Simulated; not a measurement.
**Si₂N (doublet): correlated methods under varied settings**

Aim: run Si₂N (doublet) at one geometry under a spread of methods and options, and see what each costs and gives.

Method: the settings change from run to run; program: unnamed code, Gaussian basis.

23 further runs of the same task are left out: 9 that didn't finish, 14 set aside as unsound or not needed.

## 1. The system

The geometry is a PBE0/def2-TZVP stationary point (not a proven minimum).

3 atoms, charge 0, spin multiplicity 2.

Atoms are counted from 1 here; the program's logs count them from 0.

Bond lengths: N1–Si2 1.607 Å, Si2–Si3 2.274 Å. Angles: N1–Si2–Si3 180.0°.

Geometry (Å):

```tsv
atom	x (Å)	y (Å)	z (Å)
N1	0.0000	0.0000	-1.8291
Si2	0.0000	0.0000	-0.2225
Si3	0.0000	0.0000	2.0517
```

## 2. CISD/STO-3G

The input, in.yaml:

```yaml
crystal:
  periodic: [false, false, false]
  atoms:
    - {symbol: N, position_ang: [0.000000, 0.000000, -1.829133]}
    - {symbol: Si, position_ang: [0.000000, 0.000000, -0.222533]}
    - {symbol: Si, position_ang: [0.000000, 0.000000, 2.051667]}
basis:
  gaussian: {orbitals: STO-3G}
magnetization: {spin_polarized: false, initial_magnetization: 1}
correlation: {active_space: {ras: {orbitals: [6, 1, 5], electrons: 13, max_holes: 2, max_particles: 2}, fixed_orbitals: true}}
accuracy: high
```

The run is started by

```sh
dft run in.yaml --threads 1 --pin off --events-out ev --progress --plain --max-ram 2393MiB
```

What it wrote:

```text
Functional definition: HF
  name "HF"
  cite "Fock, Z. Phys. 61, 126 (1930) doi:10.1007/BF01340294"
  parent pbe
  exchange = exact_x
  correlation = 0
398 factors; integrals over basis functions are off by at most 8.7e-9 eV
mean field evaluation 1: about -16985.0240 eV, gradient 5.3e1 eV
mean field evaluation 2: about -16985.0501 eV, gradient 5.3e1 eV
mean field evaluation 4: about -16997.9678 eV, gradient 1.0e1 eV
mean field evaluation 8: about -16998.9055 eV, gradient 8.1e-1 eV
mean field evaluation 16: about -16998.9241 eV, gradient 9.8e-8 eV
mean field evaluation 32: about -16996.5471 eV, gradient 3.7e-2 eV
mean field evaluation 64: about -16998.0379 eV, gradient 5.2e-2 eV
mean field evaluation 96: about -16992.7787 eV, gradient 1.0e1 eV
mean field -16998.92407181 eV, -624.6989373543 hartree, gradient 9.8e-8 eV, S^2 0.750000; 7 other end points of the search recorded, 0 dependent functions left out
reference -16998.92407181 eV, -624.6989373543 hartree; 18, 17 occupied and 5, 6 virtual orbitals, 398 factors
state -17004.11052777 eV, -624.8895360956 hartree
Total energy: -17004.11052777 eV, -624.8895360956 hartree
```

It took 0.75 s on 1 thread of Arm Neoverse V1, shared host.

From the report: 667 determinants.

## 3. MP2 on UHF/cc-pVDZ

The input, in.yaml:

```yaml
crystal:
  periodic: [false, false, false]
  atoms:
    - {symbol: N, position_ang: [0.000000, 0.000000, -1.829133]}
    - {symbol: Si, position_ang: [0.000000, 0.000000, -0.222533]}
    - {symbol: Si, position_ang: [0.000000, 0.000000, 2.051667]}
basis:
  gaussian: {orbitals: cc-pVDZ}
magnetization: {spin_polarized: true, initial_magnetization: 1}
correlation: {method: mp2, electrons: valence}
```

The command is unchanged.

What it wrote (excerpt; [...] marks lines left out):

```text
Functional definition: HF
  name "HF"
  cite "Fock, Z. Phys. 61, 126 (1930) doi:10.1007/BF01340294"
  parent pbe
[...]
506 factors; integrals over basis functions are off by at most 6.7e-4 eV
[...]
mean field -17202.04434567 eV, -632.1634697388 hartree, gradient 2.8e-6 eV, S^2 1.949454; 20 other end points of the search recorded, 0 dependent functions left out
11 core orbitals not correlated: weight in the atoms' cores, before any rotation towards them, 1.000 or more for the frozen orbitals, at most 0.000 for the correlated occupied ones
reference -17202.04434567 eV, -632.1634697388 hartree; 7, 6 occupied and 32, 33 virtual orbitals, 506 factors
second order -6.68397185 eV of doubles, -0.00000000 eV of singles
Total energy: -17208.72831751 eV, -632.4091011736 hartree
```

It took 5.5 s on 1 thread of Arm Neoverse V1, shared host.

From the report: ⟨S²⟩ of the determinant 1.949 (pure doublet: 0.75). The determinant is far from a pure spin state, so its energy mixes those of several spin states (harmless only where they are near-degenerate, as at dissociation).

## 4. CISD/cc-pVDZ

Changes to in.yaml since step 3:

```diff
@@ -8,3 +8,4 @@
   gaussian: {orbitals: cc-pVDZ}
-magnetization: {spin_polarized: true, initial_magnetization: 1}
-correlation: {method: mp2, electrons: valence}
+magnetization: {spin_polarized: false, initial_magnetization: 1}
+correlation: {active_space: {ras: {orbitals: [6, 1, 32], electrons: 13, max_holes: 2, max_particles: 2}, fixed_orbitals: true}}
+output: {forces: true}
```

Same command.

What it wrote (excerpt; [...] marks lines left out):

```text
Functional definition: HF
  name "HF"
  cite "Fock, Z. Phys. 61, 126 (1930) doi:10.1007/BF01340294"
  parent pbe
[...]
506 factors; integrals over basis functions are off by at most 6.7e-4 eV
[...]
mean field -17200.65098183 eV, -632.1122645624 hartree, gradient 8.7e-7 eV, S^2 0.750000; 15 other end points of the search recorded, 0 dependent functions left out
reference -17200.65098183 eV, -632.1122645624 hartree; 18, 17 occupied and 32, 33 virtual orbitals, 506 factors
state -17208.68412252 eV, -632.4074770377 hartree
[...]
Total energy: -17208.68412252 eV, -632.4074770377 hartree
Atom 0 at     0.000000     0.000000    -1.829133 Å, force    -0.000000    -0.000000    -1.532808 eV/Å
Atom 1 at     0.000000     0.000000    -0.222533 Å, force    -0.000000    -0.000000     2.013028 eV/Å
Atom 2 at     0.000000     0.000000     2.051667 Å, force     0.000000     0.000000    -0.480220 eV/Å
Dipole moment:     0.000000    -0.000000     0.736209 e Å
```

Run time: 11 s. Hardware: 1 thread of Arm Neoverse V1, shared host.

From the report: 25,939 determinants.

## 5. CASSCF(1,5)/cc-pVDZ

Changes to in.yaml since step 4:

```diff
@@ -9,3 +9,5 @@
 magnetization: {spin_polarized: false, initial_magnetization: 1}
-correlation: {active_space: {ras: {orbitals: [6, 1, 32], electrons: 13, max_holes: 2, max_particles: 2}, fixed_orbitals: true}}
+hamiltonian: {pseudopotentials: {relativity: none}}
+correlation: {active_space: {window: {electrons: 1, orbitals: 5}, states: [{multiplicity: 2, weights: [0.5, 1]}]}}
+accuracy: high
 output: {forces: true}
```

Same command.

What it wrote (excerpt; [...] marks lines left out):

```text
Functional definition: HF
  name "HF"
  cite "Fock, Z. Phys. 61, 126 (1930) doi:10.1007/BF01340294"
  parent pbe
[...]
986 factors; integrals over basis functions are off by at most 3.2e-9 eV
[...]
mean field -17200.65105750 eV, -632.1122673431 hartree, gradient 8.6e-8 eV, S^2 0.750000; 15 other end points of the search recorded, 0 dependent functions left out
reference -17200.65105750 eV, -632.1122673431 hartree; 18, 17 occupied and 32, 33 virtual orbitals, 986 factors
state -17200.44938776 eV, -632.1048561169 hartree
state -17200.44938776 eV, -632.1048561168 hartree
an earlier search ended where averaged states of different weights were degenerate, so these states were given the mean of their weights and the orbitals were optimised with it
[...]
Total energy: -17200.44938776 eV, -632.1048561169 hartree
Atom 0 at     0.000000     0.000000    -1.829133 Å, force     0.000000    -0.000000     3.269008 eV/Å
Atom 1 at     0.000000     0.000000    -0.222533 Å, force    -0.000000     0.000000    -4.449732 eV/Å
Atom 2 at     0.000000     0.000000     2.051667 Å, force     0.000000     0.000000     1.180723 eV/Å
Dipole moment:    -0.000000     0.000000     1.292759 e Å
```

It took 11 s on 1 thread of Arm Neoverse V1, shared host.

From the report: 5 determinants; active occupations (of the averaged states) 0.50, 0.50, 0.00, 0.00, 0.00.

## 6. MP2 on UHF/cc-pVDZ

The input, in.yaml:

```yaml
crystal:
  periodic: [false, false, false]
  atoms:
    - {symbol: N, position_ang: [0.000000, 0.000000, -1.829133]}
    - {symbol: Si, position_ang: [0.000000, 0.000000, -0.222533]}
    - {symbol: Si, position_ang: [0.000000, 0.000000, 2.051667]}
basis:
  gaussian: {orbitals: cc-pVDZ}
magnetization: {spin_polarized: true, initial_magnetization: 1}
hamiltonian: {pseudopotentials: {relativity: scalar}}
correlation: {method: mp2, electrons: all}
accuracy: high
```

Launched as before.

What it wrote (excerpt; [...] marks lines left out):

```text
Functional definition: HF
  name "HF"
  cite "Fock, Z. Phys. 61, 126 (1930) doi:10.1007/BF01340294"
  parent pbe
[...]
985 factors; integrals over basis functions are off by at most 3.2e-9 eV
[...]
mean field -17232.33939352 eV, -633.2767922128 hartree, gradient 8.6e-8 eV, S^2 1.950494; 16 other end points of the search recorded, 0 dependent functions left out
reference -17232.33939352 eV, -633.2767922128 hartree; 18, 17 occupied and 32, 33 virtual orbitals, 985 factors
second order -7.07679036 eV of doubles, -0.00000000 eV of singles
Total energy: -17239.41618388 eV, -633.5368594616 hartree
Relativity: scalar
```

Wall time 11 s (1 thread of Arm Neoverse V1, shared host).

From the report: ⟨S²⟩ of the determinant 1.950 (pure doublet: 0.75). The determinant is far from a pure spin state, so its energy mixes those of several spin states (harmless only where they are near-degenerate, as at dissociation).

## 7. HF/cc-pVDZ

The input, in.yaml:

```yaml
crystal:
  periodic: [false, false, false]
  atoms:
    - {symbol: N, position_ang: [0.000000, 0.000000, -1.829133]}
    - {symbol: Si, position_ang: [0.000000, 0.000000, -0.222533]}
    - {symbol: Si, position_ang: [0.000000, 0.000000, 2.051667]}
basis:
  gaussian: {orbitals: cc-pVDZ}
magnetization: {spin_polarized: false, initial_magnetization: 1}
hamiltonian: {xc: hf}
output: {orbitals: {seedname: orbitals}}
```

The command is unchanged.

What it wrote (excerpt; [...] marks lines left out):

```text
Functional definition: HF
  name "HF"
  cite "Fock, Z. Phys. 61, 126 (1930) doi:10.1007/BF01340294"
  parent pbe
[...]
506 factors; integrals over basis functions are off by at most 6.7e-4 eV
[...]
mean field -17200.65098183 eV, -632.1122645624 hartree, gradient 4.0e-5 eV, S^2 0.750000; 7 other end points of the search recorded, 0 dependent functions left out
reference -17200.65098183 eV, -632.1122645624 hartree; 18, 17 occupied and 32, 33 virtual orbitals, 506 factors
Total energy: -17200.65098183 eV, -632.1122645624 hartree
```

Run time: 2.3 s. Hardware: 1 thread of Arm Neoverse V1, shared host.

## 8. CCSD(T) on ROHF/6-31G

Changes to in.yaml since step 7:

```diff
@@ -7,5 +7,4 @@
 basis:
-  gaussian: {orbitals: cc-pVDZ}
+  gaussian: {orbitals: 6-31G}
 magnetization: {spin_polarized: false, initial_magnetization: 1}
-hamiltonian: {xc: hf}
-output: {orbitals: {seedname: orbitals}}
+correlation: {method: ccsd_t, electrons: outside_noble_gas}
```

Same command.

What it wrote (excerpt; [...] marks lines left out):

```text
Functional definition: HF
  name "HF"
  cite "Fock, Z. Phys. 61, 126 (1930) doi:10.1007/BF01340294"
  parent pbe
[...]
412 factors; integrals over basis functions are off by at most 8.3e-5 eV
[...]
mean field -17197.90778010 eV, -632.0114537581 hartree, gradient 1.8e-6 eV, S^2 0.750000; 10 other end points of the search recorded, 0 dependent functions left out
[...]
determinant -17197.90778010 eV, -632.0114537581 hartree, with singles and doubles -17204.71131241 eV, -632.2614789590 hartree
determinant -17197.63570379 eV, -632.0014551382 hartree, with singles and doubles -17204.64813941 eV, -632.2591573940 hartree
determinant -17197.40956767 eV, -631.9931447891 hartree, with singles and doubles -17204.70926107 eV, -632.2614035735 hartree
determinant -17196.46539955 eV, -631.9584472505 hartree, with singles and doubles -17201.99795771 eV, -632.1617650128 hartree
determinant -17197.90778010 eV, -632.0114537581 hartree, with singles and doubles -17204.71818068 eV, -632.2617313632 hartree
determinant -17197.63570379 eV, -632.0014551382 hartree, with singles and doubles -17204.74494205 eV, -632.2627148254 hartree
determinant -17197.40956767 eV, -631.9931447891 hartree, with singles and doubles -17204.69696338 eV, -632.2609516419 hartree
unrestricted determinant -17199.34232790 eV, -632.0641724175 hartree, S^2 1.9114
11 core orbitals not correlated: weight in the atoms' cores, before any rotation towards them, 1.000 or more for the frozen orbitals, at most 0.000 for the correlated occupied ones
reference -17197.90778010 eV, -632.0114537581 hartree; 7, 6 occupied and 17, 18 virtual orbitals, 412 factors
second order -6.73000841 eV of doubles, -0.01524442 eV of singles
cycle   1  -6.81039940 eV  change    1.2e-6 eV  update   4.8e-6
perturbative correction -0.41282589 eV, -0.0151710715 hartree
Total energy: -17205.13100538 eV, -632.2769023911 hartree
```

Run time: 6.5 s. Hardware: 1 thread of Arm Neoverse V1, shared host.

From the report: correlation -7.2232 eV; T1 0.059; largest double amplitude 0.11.

## 9. CISD/aug-cc-pVDZ

Changes to in.yaml since step 8:

```diff
@@ -7,4 +7,4 @@
 basis:
-  gaussian: {orbitals: 6-31G}
+  gaussian: {orbitals: aug-cc-pVDZ, point_charges: [{charge: 0.50, position_ang: [2.672, 0.706, 0.782]}]}
 magnetization: {spin_polarized: false, initial_magnetization: 1}
-correlation: {method: ccsd_t, electrons: outside_noble_gas}
+correlation: {active_space: {ras: {orbitals: [6, 1, 59], electrons: 13, max_holes: 2, max_particles: 2}, fixed_orbitals: true}}
```

Same command.

What it wrote (excerpt; [...] marks lines left out):

```text
Functional definition: HF
  name "HF"
  cite "Fock, Z. Phys. 61, 126 (1930) doi:10.1007/BF01340294"
  parent pbe
[...]
790 factors; integrals over basis functions are off by at most 8.7e-4 eV
[...]
mean field -17201.32721063 eV, -632.1371155124 hartree, gradient 2.0e-6 eV, S^2 0.750000; 20 other end points of the search recorded, 0 dependent functions left out
reference -17201.32721063 eV, -632.1371155124 hartree; 18, 17 occupied and 59, 60 virtual orbitals, 790 factors
state -17209.54977452 eV, -632.4392891617 hartree
Total energy: -17209.54977452 eV, -632.4392891617 hartree
```

Wall time 47 s (1 thread of Arm Neoverse V1, shared host); peak memory 0.34 GiB.

From the report: 325,746 determinants.

## 10. CCSD on UHF/cc-pVDZ

The input, in.yaml:

```yaml
crystal:
  periodic: [false, false, false]
  atoms:
    - {symbol: N, position_ang: [0.000000, 0.000000, -1.829133]}
    - {symbol: Si, position_ang: [0.000000, 0.000000, -0.222533]}
    - {symbol: Si, position_ang: [0.000000, 0.000000, 2.051667]}
basis:
  gaussian: {orbitals: cc-pVDZ}
magnetization: {spin_polarized: true, initial_magnetization: 1}
hamiltonian: {pseudopotentials: {relativity: scalar}}
correlation: {method: ccsd, electrons: all, diis_vectors: 12}
```

The command is unchanged.

What it wrote (excerpt; [...] marks lines left out):

```text
Functional definition: HF
  name "HF"
  cite "Fock, Z. Phys. 61, 126 (1930) doi:10.1007/BF01340294"
  parent pbe
[...]
506 factors; integrals over basis functions are off by at most 6.7e-4 eV
[...]
mean field -17232.33931695 eV, -633.2767893987 hartree, gradient 2.9e-6 eV, S^2 1.950495; 29 other end points of the search recorded, 0 dependent functions left out
determinant -17232.33931695 eV, -633.2767893987 hartree, with singles and doubles -17241.12730744 eV, -633.5997420928 hartree
determinant -17232.06744633 eV, -633.2667983378 hartree, with singles and doubles -17241.05518613 eV, -633.5970916833 hartree
determinant -17231.39545610 eV, -633.2421031523 hartree, with singles and doubles -17240.04076096 eV, -633.5598122459 hartree
determinant -17230.86696325 eV, -633.2226813984 hartree, with singles and doubles -17239.70839988 eV, -633.5475982014 hartree
[...]
determinant -17229.21481361 eV, -633.1619660189 hartree, with singles and doubles -17238.58197399 eV, -633.5062028135 hartree
determinant -17228.93347033 eV, -633.1516268441 hartree, with singles and doubles -17237.60484255 eV, -633.4702938954 hartree
determinant -17228.86253350 eV, -633.1490199636 hartree, with singles and doubles -17236.97874756 eV, -633.4472853291 hartree
determinant -17232.33931695 eV, -633.2767893987 hartree, with singles and doubles -17241.24537564 eV, -633.6040810188 hartree
determinant -17232.06744633 eV, -633.2667983378 hartree, with singles and doubles -17241.17564854 eV, -633.6015185952 hartree
determinant -17231.39644237 eV, -633.2421393972 hartree, with singles and doubles -17241.18537645 eV, -633.6018760894 hartree
reference -17232.33931695 eV, -633.2767893987 hartree; 18, 17 occupied and 32, 33 virtual orbitals, 506 factors
second order -7.07677823 eV of doubles, -0.00000000 eV of singles
cycle   1  -8.90605962 eV  change   -9.4e-7 eV  update   3.7e-6
Total energy: -17241.24537657 eV, -633.6040810532 hartree
Relativity: scalar
```

Wall time 63 s (1 thread of Arm Neoverse V1, shared host); peak memory 0.28 GiB.

From the report: ⟨S²⟩ of the determinant 1.950 (pure doublet: 0.75); correlation -8.9061 eV; T1 0.059; largest double amplitude 0.11. The determinant is far from a pure spin state, so its energy mixes those of several spin states (harmless only where they are near-degenerate, as at dissociation).

## 11. All runs side by side

```tsv
level	correlated	functions	energy (eV)	time
CISD/STO-3G	valence	23	-17004.1105	0.75 s
MP2 on UHF/cc-pVDZ	valence	50	-17208.7283	5.5 s
CISD/cc-pVDZ	valence	50	-17208.6841	11 s
CASSCF(1,5)/cc-pVDZ (mean of several states)		50	-17200.4494	11 s
MP2 on UHF/cc-pVDZ (relativity set)	all	50	-17239.4162	11 s
HF/cc-pVDZ		50	-17200.6510	2.3 s
CCSD(T) on ROHF/6-31G	outside noble gas	35	-17205.1310	6.5 s
CISD/aug-cc-pVDZ (beside a point charge)	valence	77	-17209.5498	47 s
CCSD on UHF/cc-pVDZ (relativity set)	all	50	-17241.2454	63 s
```

## 12. Summary of results

| quantity | value |
| --- | --- |
| runs | 9 |
| quickest | CISD/STO-3G, 0.75 s |
| slowest | CCSD on UHF/cc-pVDZ (relativity set), 63 s |

**Reading.** Total energies in different bases, with other cores or another treatment of relativity can't be set against each other. CCSD on UHF/cc-pVDZ (relativity set) took 84 times as long as CISD/STO-3G; the jobs differ in more than the method.
